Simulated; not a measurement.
# C4H10S: geometry at several levels, part 3 of 3

Aim: geometry at several levels, for C4H10S, with the cost of each level.

Gaussian bases. Earlier steps stand in the parts before.

### Step 5. Relaxation, LDA/def2-SVP

The input, input.yaml:

```yaml
crystal:
  periodic: [false, false, false]
  atoms:
    - { symbol: C, position_ang: [-1.95792786, 0.95604741, -0.41650695] }
    - { symbol: C, position_ang: [-1.06102403, 0.57576531, 0.75855381] }
    - { symbol: S, position_ang: [-0.04628827, -0.92898724, 0.501389] }
    - { symbol: C, position_ang: [1.06977103, -0.40019355, -0.85328306] }
    - { symbol: C, position_ang: [2.04130648, 0.71870592, -0.48726973] }
    - { symbol: H, position_ang: [-2.60500747, 1.81958849, -0.15303292] }
    - { symbol: H, position_ang: [-1.36576276, 1.2504727, -1.30741201] }
    - { symbol: H, position_ang: [-2.60894135, 0.10741227, -0.70872683] }
    - { symbol: H, position_ang: [-1.66751294, 0.32400892, 1.65360572] }
    - { symbol: H, position_ang: [-0.40236765, 1.41964053, 1.05648377] }
    - { symbol: H, position_ang: [0.46619295, -0.13737357, -1.74845063] }
    - { symbol: H, position_ang: [1.6173482, -1.33107663, -1.11006407] }
    - { symbol: H, position_ang: [1.51107581, 1.66828321, -0.26769148] }
    - { symbol: H, position_ang: [2.63665468, 0.44907953, 0.40841619] }
    - { symbol: H, position_ang: [2.74142318, 0.92054671, -1.32568081] }
basis:
  gaussian: { orbitals: def2-SVP }
hamiltonian:
  xc: lda
relax:
  f_tol: 0.004
  max_steps: 150
```

Command:

```console
> dft run input.yaml --threads 4 --pin off --max-ram 10240MiB --backend cpu --events-out ev --progress --plain --runs-dir out
```

Standard output (excerpt; [...] marks lines left out):

```text
Warning: RAYON_NUM_THREADS=4 ignored (pool sized by the plan → 4); use --threads N
[...]
Functional definition: SPW92
[...]
1417 factors; their error is unknown
[...]
mean field -15061.49710134 eV, -553.4998094249 hartree, gradient 6.3e-5 eV, S^2 0.000000; 0 other end points of the search recorded, 0 dependent functions left out
[...]
reference -15061.49713345 eV, -553.4998106048 hartree; 25, 25 occupied and 99, 99 virtual orbitals, 1417 factors
[...]
Atom 10 at     0.399445    -0.231252    -1.745552 Å, force     0.000375    -0.000085     0.000372 eV/Å
Atom 11 at     1.623127    -1.336923    -1.075510 Å, force    -0.000310     0.000671    -0.000062 eV/Å
Atom 12 at     1.302480     1.655892    -0.297475 Å, force     0.000710    -0.001213    -0.000263 eV/Å
Atom 13 at     2.517669     0.532633     0.392406 Å, force    -0.000608     0.000177    -0.001022 eV/Å
Atom 14 at     2.585393     0.989612    -1.351961 Å, force     0.000182     0.000344     0.000142 eV/Å
Dipole moment:     0.013809     0.277295    -0.149648 e Å
```

Wall time 8.6 s (4 threads of AMD EPYC 7R43 (Zen 3), shared host); peak memory 0.18 GiB.

The steps of the relaxation:

```csv
step,energy from step 1 (eV),largest force component (eV/Å)
1,0.0000,0.5235
2,-0.0267,0.2973
3,-0.0315,0.0621
4,-0.0323,0.0169
5,-0.0326,0.0176
6,-0.0330,0.0299
7,-0.0332,0.0275
8,-0.0334,0.0161
9,-0.0334,0.0069
10,-0.0334,0.0022
```

Step 1 is the start.

Before: Bond lengths: C1–C2 1.526 Å, C2–S3 1.833 Å, S3–C4 1.833 Å, C4–C5 1.526 Å, C1–H6 1.111 Å, C1–H7 1.110 Å, C1–H8 1.109 Å, C2–H9 1.110 Å, C2–H10 1.111 Å, C4–H11 1.111 Å, C4–H12 1.110 Å, C5–H13 1.110 Å, C5–H14 1.109 Å, C5–H15 1.111 Å. Angles (14 of 25 angles, heavy atoms first): C1–C2–S3 114.9°, C2–S3–C4 101.8°, S3–C4–C5 114.9°, C1–C2–H9 110.9°, C1–C2–H10 111.4°, S3–C2–H9 103.3°, S3–C2–H10 109.4°, C2–C1–H6 110.7°, C2–C1–H7 111.8°, C2–C1–H8 110.9°, S3–C4–H11 109.4°, S3–C4–H12 103.3°, C5–C4–H11 111.4°, C5–C4–H12 110.9°.

After: Bond lengths: C1–C2 1.507 Å, C2–S3 1.810 Å, S3–C4 1.810 Å, C4–C5 1.507 Å, C1–H6 1.112 Å, C1–H7 1.113 Å, C1–H8 1.111 Å, C2–H9 1.112 Å, C2–H10 1.115 Å, C4–H11 1.115 Å, C4–H12 1.112 Å, C5–H13 1.113 Å, C5–H14 1.111 Å, C5–H15 1.112 Å. Angles (14 of 25 angles, heavy atoms first): C1–C2–S3 114.1°, C2–S3–C4 100.4°, S3–C4–C5 114.1°, C1–C2–H9 111.3°, C1–C2–H10 111.4°, S3–C2–H9 103.9°, S3–C2–H10 109.5°, C2–C1–H6 111.4°, C2–C1–H7 111.4°, C2–C1–H8 110.8°, S3–C4–H11 109.5°, S3–C4–H12 103.9°, C5–C4–H11 111.4°, C5–C4–H12 111.3°.

### Step 6. Relaxation, PBE-D4/def2-SVP

input.yaml, as its differences from that of step 5:

```diff
@@ -21,3 +21,4 @@
 hamiltonian:
-  xc: lda
+  xc: pbe
+  dispersion: d4
 relax:
```

Command:

```console
> dft run input.yaml --threads 4 --pin off --max-ram 10240MiB --backend cpu --events-out ev --progress --plain --runs-dir out
```

Standard output (excerpt; [...] marks lines left out):

```text
Warning: RAYON_NUM_THREADS=4 ignored (pool sized by the plan → 4); use --threads N
[...]
[... 1 set-up line as earlier in the session ...]
[...]
1417 factors; their error is unknown
[...]
mean field -15129.32658094 eV, -555.9924968235 hartree, gradient 6.2e-5 eV, S^2 0.000000; 0 other end points of the search recorded, 0 dependent functions left out
[...]
reference -15129.32661572 eV, -555.9924981019 hartree; 25, 25 occupied and 99, 99 virtual orbitals, 1417 factors
[...]
Atom 10 at     0.474065    -0.081416    -1.740106 Å, force     0.000925    -0.000554     0.001885 eV/Å
Atom 11 at     1.600575    -1.316006    -1.138749 Å, force    -0.000848     0.001752     0.000453 eV/Å
Atom 12 at     1.565993     1.655639    -0.200169 Å, force     0.000914    -0.002058    -0.000569 eV/Å
Atom 13 at     2.683330     0.393443     0.403797 Å, force    -0.001397     0.000437    -0.001887 eV/Å
Atom 14 at     2.760704     0.930121    -1.312129 Å, force    -0.000051    -0.000068     0.000693 eV/Å
Dipole moment:     0.013869     0.278527    -0.150313 e Å
```

It took 9.2 s on 4 threads of AMD EPYC 7R43 (Zen 3), shared host; peak memory 0.18 GiB.

Relaxation path:

```csv
step,E - E(step 1) (eV),largest force component (eV/Å)
1,0.0000,0.0252
2,-0.0002,0.0119
3,-0.0003,0.0050
4,-0.0003,0.0068
5,-0.0004,0.0052
6,-0.0004,0.0052
7,-0.0004,0.0021
```

Step 1 is the start.

Before: Bond lengths: C1–C2 1.526 Å, C2–S3 1.833 Å, S3–C4 1.833 Å, C4–C5 1.526 Å, C1–H6 1.111 Å, C1–H7 1.110 Å, C1–H8 1.109 Å, C2–H9 1.110 Å, C2–H10 1.111 Å, C4–H11 1.111 Å, C4–H12 1.110 Å, C5–H13 1.110 Å, C5–H14 1.109 Å, C5–H15 1.111 Å. Angles (14 of 25 angles, heavy atoms first): C1–C2–S3 114.9°, C2–S3–C4 101.8°, S3–C4–C5 114.9°, C1–C2–H9 110.9°, C1–C2–H10 111.4°, S3–C2–H9 103.3°, S3–C2–H10 109.4°, C2–C1–H6 110.7°, C2–C1–H7 111.8°, C2–C1–H8 110.9°, S3–C4–H11 109.4°, S3–C4–H12 103.3°, C5–C4–H11 111.4°, C5–C4–H12 110.9°.

After: Bond lengths: C1–C2 1.526 Å, C2–S3 1.832 Å, S3–C4 1.832 Å, C4–C5 1.526 Å, C1–H6 1.111 Å, C1–H7 1.109 Å, C1–H8 1.108 Å, C2–H9 1.110 Å, C2–H10 1.111 Å, C4–H11 1.111 Å, C4–H12 1.110 Å, C5–H13 1.109 Å, C5–H14 1.108 Å, C5–H15 1.111 Å. Angles (14 of 25 angles, heavy atoms first): C1–C2–S3 114.9°, C2–S3–C4 101.7°, S3–C4–C5 114.9°, C1–C2–H9 110.9°, C1–C2–H10 111.5°, S3–C2–H9 103.4°, S3–C2–H10 109.4°, C2–C1–H6 110.7°, C2–C1–H7 111.7°, C2–C1–H8 111.0°, S3–C4–H11 109.4°, S3–C4–H12 103.4°, C5–C4–H11 111.5°, C5–C4–H12 110.9°.

### Step 7. Geometries side by side

```csv
level,C1–C2 (Å),C2–S3 (Å),S3–C4 (Å),rotational constants (MHz),dipole (D),CPU time
HF/STO-3G,1.5443,1.8053,1.8053,"6065.2, 2347.5, 2038.2",0.92,19 s
HF/6-31G*,1.5259,1.8193,1.8193,"5647.8, 2463.8, 2069.1",1.87,38 s
LDA/def2-SVP,1.5070,1.8097,1.8097,"5099.8, 2857.5, 2238.9",1.51,30 s
PBE-D4/def2-SVP,1.5257,1.8325,1.8325,"5402, 2526.3, 2086.6",1.52,33 s
```

Constants are for the commonest isotopes at the equilibrium geometry; times are CPU times of the relaxations.

### Step 8. Results

This closing draws on all 3 parts.

```
                quantity    value
C1–C2 at PBE-D4/def2-SVP  1.526 Å
C2–S3 at PBE-D4/def2-SVP  1.832 Å
S3–C4 at PBE-D4/def2-SVP  1.832 Å
```

What this shows: The C1–C2 distance spreads over 0.037 Å, from LDA/def2-SVP (shortest) to HF/STO-3G. Measured dipole moment of C4H10S: 1.556 D (NIST CCCBDB Release 22 (SRD 101), experimental dipoles). This calculation gives 1.52 D (-2.2 %). That is PBE-D4/def2-SVP.
